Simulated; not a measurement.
We consider fcc Pt, described by PBEsol+SOC (PAW).

Numerical settings: plane-wave cutoff 520 eV, 24×24×24 k mesh, Fermi–Dirac smearing 0.05 eV, PAW data made under PBE.

Equation-of-state points:

```
V (Å³/atom)  E − E_lowest (meV/atom)
-----------  -----------------------
14.160                         54.59
14.462                         23.20
14.763                          5.55
15.064                          0.00
15.365                          5.10
15.667                         19.58
15.968                         42.28
```

Question: Estimate the bulk modulus and its pressure derivative from these points.

Answer: V0 = 15.064 Å³/atom, B0 = 283 GPa, B′ = 5.4 (fit to the energies at full precision).

Measured, for comparison: bulk modulus 289 GPa (corrected for temperature and zero-point phonon effects; as tabulated in Levämäki et al. (2014), arXiv:1402.3671); equilibrium volume per atom 14.98 Å³/atom (static lattice: zero-point anharmonic expansion removed; as tabulated in Mejia-Rodriguez and Trickey (2018), arXiv:1807.09216). Computed less measured: bulk modulus -2.1 %, equilibrium volume per atom +0.5 %.

The computed numbers hold no vibrational or temperature effects.

Computing time: roughly 4 core-minutes.
